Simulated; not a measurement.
According to the unnamed program at the r²SCAN+D4 level (PAW), WSe2 in the hexagonal phase (P6_3/mmc; W on 2c, Se on 4f) relaxes to a = 3.303 Å, c = 13.227 Å. W has 6 nearest neighbours from 2.53 Å (trigonal prismatic); Se has 3 nearest neighbours from 2.53 Å (trigonal pyramidal). Against the elements it lies at -0.62 eV/atom, with no fitted shifts.

It is gapped at this level: 1.17 eV (indirect). The valence maximum lies at Γ and the conduction minimum on the K–Γ line, 46 % of the way from K (6 equivalent valleys). Gap from r²SCAN+D4 with spin–orbit coupling: 1.09 eV. The electron mass is 0.47, 0.47, 0.58 mₑ (principal values). The hole mass is 0.80, 0.80, 0.95 mₑ (principal values).

The bulk modulus is 346 kbar.

Measured, for comparison: gap (eV) 1.20 [bulk 2H; room temperature; as given in Carlos M. O. Bastos, Rafael Besse, Juarez L. F. Da Silva et al., Physical Review Materials (2019), arXiv:1903.08112] against 1.17 (1.09 with spin–orbit coupling); a (Å) 3.282 [room temperature; 300 K; as given in arXiv:1605.07067] against 3.303; c (Å) 12.960 [room temperature; 300 K; as given in arXiv:1605.07067] against 13.227. The calculation is for a static lattice.

Symmetry was held in the r²SCAN+D4 relaxation. The run is not spin-polarised. The references are the lowest solids computed at this level, not always the standard phases. Scalar-relativistic: spin–orbit coupling is off unless named, which matters more the heavier the elements.

Potentials: the later of the program's two PAW sets.
